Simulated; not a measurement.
# C₂HAl+ (doublet): one geometry, many settings

What do other methods and options give for C₂HAl+ (doublet) at this geometry, and how long do they take?

The runs use an electronic-structure code, Gaussian basis; the settings change from run to run.

18 further runs of the same task are left out: 8 that didn't finish, 10 set aside as unsound or not needed. Runs told in other sessions of the task aren't counted.

## Step 1: What is computed

The geometry is a PBE0/def2-TZVP stationary point (not a proven minimum) of the parent state, kept for this charge and spin.

4 atoms, charge 1, spin multiplicity 2.

Atoms are counted from 1 here; the program's logs count them from 0.

Bond lengths: Al1–C3 1.968 Å, C2–C3 1.216 Å, C2–H4 1.067 Å. Angles: C3–C2–H4 180.0°, Al1–C3–C2 180.0°.

## Step 2: CCSD on UHF/6-31G

in.yaml

```yaml
crystal:
  periodic: [false, false, false]
  atoms:
    - {symbol: Al, position_ang: [0.000000, 0.000000, 2.350575]}
    - {symbol: C, position_ang: [0.000000, 0.000000, -0.832925]}
    - {symbol: C, position_ang: [0.000000, 0.000000, 0.382775]}
    - {symbol: H, position_ang: [0.000000, 0.000000, -1.900425]}
basis:
  gaussian: {orbitals: 6-31G}
total_charge: 1
magnetization: {spin_polarized: true, initial_magnetization: 1}
correlation: {method: ccsd, electrons: outside_noble_gas}
output: {forces: true}
```

Run with:

```
$ dft run in.yaml --threads 1 --pin off --events-out ev --progress --plain --max-ram 2393MiB
```

The program printed:

```text
Functional definition: HF
  name "HF"
  cite "Fock, Z. Phys. 61, 126 (1930) doi:10.1007/BF01340294"
  parent pbe
  exchange = exact_x
  correlation = 0
424 factors; integrals over basis functions are off by at most 2.2e-4 eV
mean field evaluation 1: about -8644.0335 eV, gradient 2.5e1 eV
mean field evaluation 2: about -8644.0481 eV, gradient 2.5e1 eV
mean field evaluation 4: about -8648.7256 eV, gradient 2.2e0 eV
mean field evaluation 8: about -8648.8232 eV, gradient 2.9e-1 eV
mean field evaluation 16: about -8648.8682 eV, gradient 6.2e-2 eV
mean field evaluation 32: about -8648.8071 eV, gradient 3.9e-1 eV
mean field evaluation 64: about -8647.0786 eV, gradient 2.0e-1 eV
mean field evaluation 96: about -8647.0769 eV, gradient 1.9e-2 eV
mean field evaluation 128: about -8645.6615 eV, gradient 1.1e-2 eV
mean field evaluation 160: about -8644.8947 eV, gradient 1.1e0 eV
mean field evaluation 192: about -8644.9810 eV, gradient 2.4e-2 eV
mean field evaluation 224: about -8647.0761 eV, gradient 3.3e-2 eV
mean field evaluation 256: about -8645.6612 eV, gradient 8.8e-2 eV
mean field evaluation 288: about -8645.0559 eV, gradient 8.0e0 eV
mean field evaluation 320: about -8644.9780 eV, gradient 1.7e-1 eV
mean field evaluation 352: about -8641.7886 eV, gradient 1.2e-2 eV
mean field evaluation 384: about -8647.0666 eV, gradient 3.6e-2 eV
mean field evaluation 416: about -8647.0764 eV, gradient 1.4e-3 eV
mean field evaluation 448: about -8644.9810 eV, gradient 1.2e-3 eV
mean field evaluation 480: about -8645.9350 eV, gradient 6.0e0 eV
mean field evaluation 512: about -8644.5898 eV, gradient 9.0e-1 eV
mean field evaluation 544: about -8644.6520 eV, gradient 9.2e-2 eV
mean field -8648.86861090 eV, -317.8400590369 hartree, gradient 5.2e-6 eV, S^2 0.954592; 9 other end points of the search recorded, 0 dependent functions left out
determinant -8648.86861090 eV, -317.8400590369 hartree, with singles and doubles -8654.43630604 eV, -318.0446680592 hartree
determinant -8647.07637420 eV, -317.7741955530 hartree, with singles and doubles -8652.34552880 eV, -317.9678334131 hartree
determinant -8645.66152635 eV, -317.7222008534 hartree, with singles and doubles -8650.10514127 eV, -317.8855006899 hartree
7 core orbitals not correlated: weight in the atoms' cores, before any rotation towards them, 1.000 or more for the frozen orbitals, at most 0.000 for the correlated occupied ones
reference -8648.86861090 eV, -317.8400590369 hartree; 6, 5 occupied and 20, 21 virtual orbitals, 424 factors
second order -4.85965839 eV of doubles, -0.00000000 eV of singles
cycle   1  -5.56744108 eV  change    2.5e-4 eV  update   2.6e-3
cycle   2  -5.56770374 eV  change   -2.6e-4 eV  update   1.6e-3
cycle   3  -5.56723735 eV  change    4.7e-4 eV  update   8.2e-4
cycle   4  -5.56712779 eV  change    1.1e-4 eV  update   3.3e-4
cycle   5  -5.56791152 eV  change   -7.8e-4 eV  update   1.5e-4
cycle   6  -5.56813782 eV  change   -2.3e-4 eV  update   5.5e-5
cycle   7  -5.56814513 eV  change   -7.3e-6 eV  update   1.9e-5
cycle   8  -5.56813612 eV  change    9.0e-6 eV  update   8.3e-6
cycle   9  -5.56812571 eV  change    1.0e-5 eV  update   3.8e-6
cycle  10  -5.56812230 eV  change    3.4e-6 eV  update   1.7e-6
cycle  11  -5.56812192 eV  change    3.9e-7 eV  update   7.1e-7
cycle  12  -5.56812134 eV  change    5.7e-7 eV  update   2.8e-7
the calculation of the forces begins
Total energy: -8654.43673224 eV, -318.0446837220 hartree
Atom 0 at     0.000000     0.000000     2.350575 Å, force     0.000000     0.000000    -1.090557 eV/Å
Atom 1 at     0.000000     0.000000    -0.832925 Å, force    -0.000000    -0.000000    -1.847196 eV/Å
Atom 2 at     0.000000     0.000000     0.382775 Å, force    -0.000000    -0.000000     3.366724 eV/Å
Atom 3 at     0.000000     0.000000    -1.900425 Å, force    -0.000000     0.000000    -0.428971 eV/Å
Dipole moment:     0.000000     0.000000     0.906585 e Å
```

Wall time 3.1 s (1 thread of Arm Neoverse V1, shared host).

From the report: ⟨S²⟩ of the determinant 0.955 (pure doublet: 0.75); correlation -5.5681 eV; T1 0.049; largest double amplitude 0.08.

## Step 3: HF (UHF)/6-31G*

in.yaml: that of step 2 with these lines changed.

```diff
@@ -8,6 +8,6 @@
 basis:
-  gaussian: {orbitals: 6-31G}
+  gaussian: {orbitals: "6-31G*"}
 total_charge: 1
 magnetization: {spin_polarized: true, initial_magnetization: 1}
-correlation: {method: ccsd, electrons: outside_noble_gas}
-output: {forces: true}
+hamiltonian: {xc: hf}
+output: {forces: true, orbitals: {seedname: orbitals}}
```

Launched as before.

The program printed:

```text
Functional definition: HF
  name "HF"
  cite "Fock, Z. Phys. 61, 126 (1930) doi:10.1007/BF01340294"
  parent pbe
  exchange = exact_x
  correlation = 0
485 factors; integrals over basis functions are off by at most 6.7e-4 eV
mean field evaluation 1: about -8644.2367 eV, gradient 2.8e1 eV
mean field evaluation 2: about -8644.3070 eV, gradient 2.8e1 eV
mean field evaluation 4: about -8649.5562 eV, gradient 2.5e0 eV
mean field evaluation 8: about -8649.6795 eV, gradient 2.7e-1 eV
mean field evaluation 16: about -8649.7122 eV, gradient 1.3e-1 eV
mean field evaluation 32: about -8649.5388 eV, gradient 7.2e-1 eV
mean field evaluation 64: about -8649.2575 eV, gradient 2.9e0 eV
mean field evaluation 96: about -8638.7482 eV, gradient 2.5e1 eV
mean field -8649.71311843 eV, -317.8710941163 hartree, gradient 2.7e-5 eV, S^2 0.911189; 2 other end points of the search recorded, 0 dependent functions left out
the calculation of the forces begins
reference -8649.71311843 eV, -317.8710941163 hartree; 13, 12 occupied and 38, 39 virtual orbitals, 485 factors
Total energy: -8649.71311843 eV, -317.8710941163 hartree
Atom 0 at     0.000000     0.000000     2.350575 Å, force     0.000000     0.000000    -2.278740 eV/Å
Atom 1 at     0.000000     0.000000    -0.832925 Å, force     0.000000    -0.000000     0.745745 eV/Å
Atom 2 at     0.000000     0.000000     0.382775 Å, force    -0.000000     0.000000     1.330690 eV/Å
Atom 3 at     0.000000     0.000000    -1.900425 Å, force    -0.000000     0.000000     0.202305 eV/Å
Dipole moment:     0.000000     0.000000     0.950275 e Å
```

Wall time 1.1 s (1 thread of Arm Neoverse V1, shared host).

From the report: ⟨S²⟩ of the determinant 0.911 (pure doublet: 0.75).

## Step 4: HF (UHF)/def2-SVP

in.yaml: that of step 3 with these lines changed.

```diff
@@ -8,3 +8,3 @@
 basis:
-  gaussian: {orbitals: "6-31G*"}
+  gaussian: {orbitals: def2-SVP, point_charges: [{charge: 0.50, position_ang: [2.686, 0.560, 0.122]}]}
 total_charge: 1
```

Launched as before.

The program printed:

```text
Functional definition: HF
  name "HF"
  cite "Fock, Z. Phys. 61, 126 (1930) doi:10.1007/BF01340294"
  parent pbe
  exchange = exact_x
  correlation = 0
501 factors; integrals over basis functions are off by at most 1.3e-3 eV
mean field evaluation 1: about -8638.9190 eV, gradient 2.8e1 eV
mean field evaluation 2: about -8638.9290 eV, gradient 2.8e1 eV
mean field evaluation 4: about -8644.5230 eV, gradient 2.4e0 eV
mean field evaluation 8: about -8644.6270 eV, gradient 2.4e-1 eV
mean field evaluation 16: about -8642.8928 eV, gradient 7.2e0 eV
mean field evaluation 32: about -8644.2980 eV, gradient 2.0e0 eV
mean field evaluation 64: about -8642.4339 eV, gradient 6.7e0 eV
mean field -8644.64603472 eV, -317.6848822243 hartree, gradient 1.6e-5 eV, S^2 0.847617; 2 other end points of the search recorded, 0 dependent functions left out
the calculation of the forces begins
reference -8644.64603472 eV, -317.6848822243 hartree; 13, 12 occupied and 38, 39 virtual orbitals, 501 factors
Total energy: -8644.64603472 eV, -317.6848822243 hartree
Atom 0 at     0.000000     0.000000     2.350575 Å, force    -0.486358    -0.101400    -1.644238 eV/Å
Atom 1 at     0.000000     0.000000    -0.832925 Å, force    -0.030549    -0.006369     0.896164 eV/Å
Atom 2 at     0.000000     0.000000     0.382775 Å, force     0.509961     0.106321     1.308095 eV/Å
Atom 3 at     0.000000     0.000000    -1.900425 Å, force    -0.084968    -0.017715    -0.280837 eV/Å
Dipole moment:    -0.150076    -0.031289     1.037626 e Å
```

Wall time 0.87 s (1 thread of Arm Neoverse V1, shared host).

From the report: ⟨S²⟩ of the determinant 0.848 (pure doublet: 0.75).

## Step 5: HF (UHF)/cc-pVDZ

in.yaml: that of step 4 with these lines changed.

```diff
@@ -8,3 +8,3 @@
 basis:
-  gaussian: {orbitals: def2-SVP, point_charges: [{charge: 0.50, position_ang: [2.686, 0.560, 0.122]}]}
+  gaussian: {orbitals: cc-pVDZ}
 total_charge: 1
@@ -12,2 +12,3 @@
 hamiltonian: {xc: hf}
-output: {forces: true, orbitals: {seedname: orbitals}}
+scf: {lower_state_search: full}
+output: {orbitals: {seedname: orbitals}}
```

Same command.

The program printed:

```text
Functional definition: HF
  name "HF"
  cite "Fock, Z. Phys. 61, 126 (1930) doi:10.1007/BF01340294"
  parent pbe
  exchange = exact_x
  correlation = 0
492 factors; integrals over basis functions are off by at most 1.3e-3 eV
mean field evaluation 1: about -8644.5540 eV, gradient 2.8e1 eV
mean field evaluation 2: about -8644.5591 eV, gradient 2.8e1 eV
mean field evaluation 4: about -8650.0738 eV, gradient 2.5e0 eV
mean field evaluation 8: about -8650.1886 eV, gradient 2.6e-1 eV
mean field evaluation 16: about -8650.2174 eV, gradient 3.0e-2 eV
mean field evaluation 32: about -8650.1587 eV, gradient 3.1e-1 eV
mean field evaluation 64: about -8648.5719 eV, gradient 6.2e-1 eV
mean field evaluation 96: about -8650.2175 eV, gradient 1.5e-3 eV
mean field -8650.21745999 eV, -317.8896283267 hartree, gradient 3.6e-5 eV, S^2 0.891974; 4 other end points of the search recorded, 0 dependent functions left out
reference -8650.21745999 eV, -317.8896283267 hartree; 13, 12 occupied and 38, 39 virtual orbitals, 492 factors
Total energy: -8650.21745999 eV, -317.8896283267 hartree
```

It took 1.3 s on 1 thread of Arm Neoverse V1, shared host.

From the report: ⟨S²⟩ of the determinant 0.892 (pure doublet: 0.75).

## Step 6: CCSD on UHF/cc-pVDZ

in.yaml: that of step 5 with these lines changed.

```diff
@@ -8,7 +8,6 @@
 basis:
-  gaussian: {orbitals: cc-pVDZ}
+  gaussian: {orbitals: cc-pVDZ, fitting: {mean_field: def2-universal-jkfit}}
 total_charge: 1
 magnetization: {spin_polarized: true, initial_magnetization: 1}
-hamiltonian: {xc: hf}
-scf: {lower_state_search: full}
-output: {orbitals: {seedname: orbitals}}
+correlation: {method: ccsd, electrons: outside_noble_gas}
+scf: {omitted_lower_state_checks: [cluster_reference]}
```

Same command.

The program printed:

```text
Functional definition: HF
  name "HF"
  cite "Fock, Z. Phys. 61, 126 (1930) doi:10.1007/BF01340294"
  parent pbe
  exchange = exact_x
  correlation = 0
these checks for a lower state are left out or cut short: cluster_reference
296 factors; integrals over basis functions are off by at most 1.9e-1 eV
mean field evaluation 1: about -8644.5555 eV, gradient 2.8e1 eV
mean field evaluation 2: about -8648.7330 eV, gradient 1.4e1 eV
mean field evaluation 4: about -8650.1720 eV, gradient 1.1e0 eV
mean field evaluation 8: about -8650.1904 eV, gradient 2.3e-1 eV
mean field evaluation 16: about -8650.2169 eV, gradient 7.3e-4 eV
mean field evaluation 32: about -8648.9412 eV, gradient 1.6e0 eV
mean field -8650.21687128 eV, -317.8896066918 hartree, gradient 6.4e-6 eV, S^2 0.891942; 7 other end points of the search recorded, 0 dependent functions left out
7 core orbitals not correlated: weight in the atoms' cores, before any rotation towards them, 1.000 or more for the frozen orbitals, at most 0.000 for the correlated occupied ones
reference -8650.21687128 eV, -317.8896066918 hartree; 6, 5 occupied and 38, 39 virtual orbitals, 296 factors
second order -7.03031146 eV of doubles, -0.00000000 eV of singles
cycle   1  -7.17540813 eV  change   -1.5e-1 eV  update   9.4e-2
cycle   2  -7.50597057 eV  change   -3.3e-1 eV  update   4.1e-2
cycle   3  -7.64006579 eV  change   -1.3e-1 eV  update   2.8e-2
cycle   4  -7.65810461 eV  change   -1.8e-2 eV  update   1.4e-2
cycle   5  -7.66416362 eV  change   -6.1e-3 eV  update   6.5e-3
cycle   6  -7.66489284 eV  change   -7.3e-4 eV  update   2.7e-3
cycle   7  -7.66561345 eV  change   -7.2e-4 eV  update   8.6e-4
cycle   8  -7.66573461 eV  change   -1.2e-4 eV  update   3.7e-4
cycle   9  -7.66556470 eV  change    1.7e-4 eV  update   1.5e-4
cycle  10  -7.66562258 eV  change   -5.8e-5 eV  update   6.9e-5
cycle  11  -7.66563565 eV  change   -1.3e-5 eV  update   3.2e-5
cycle  12  -7.66563691 eV  change   -1.3e-6 eV  update   1.4e-5
cycle  13  -7.66564059 eV  change   -3.7e-6 eV  update   5.9e-6
Total energy: -8657.88251186 eV, -318.1713137874 hartree
Checks for a lower state left out: cluster_reference
```

Wall time 1.6 s (1 thread of Arm Neoverse V1, shared host).

From the report: ⟨S²⟩ of the determinant 0.892 (pure doublet: 0.75); correlation -7.6656 eV; T1 0.041; largest double amplitude 0.08.

## Step 7: All runs side by side

Where basis and cores are those of an earlier UCCSDT(Q)/cc-pVDZ run (-8658.3323 eV), and the records show the same count of frozen orbitals and kind of state, the miss against it is given; a blank cell means that this couldn't be shown.

```
                                    level         correlated  functions  energy (eV)  from UCCSDT(Q) (meV)    time
                        CCSD on UHF/6-31G  outside noble gas         33   -8654.4367                         3.1 s
                          HF (UHF)/6-31G*                            51   -8649.7131                         1.1 s
HF (UHF)/def2-SVP (beside a point charge)                            51   -8644.6460                        0.87 s
                         HF (UHF)/cc-pVDZ                            51   -8650.2175                8114.8   1.3 s
                      CCSD on UHF/cc-pVDZ  outside noble gas         51   -8657.8825                 449.8   1.6 s
```

## Step 8: Outcome

```
quantity                                              value
    runs                                                  5
quickest  HF (UHF)/def2-SVP (beside a point charge), 0.87 s
 slowest                           CCSD on UHF/6-31G, 3.1 s
```

Total energies in different bases, with other cores or another treatment of relativity can't be set against each other. CCSD on UHF/6-31G took 4 times as long as HF (UHF)/def2-SVP (beside a point charge); the jobs differ in more than the method. Hartree-Fock, CASSCF and CASCI lack dynamic correlation by design.
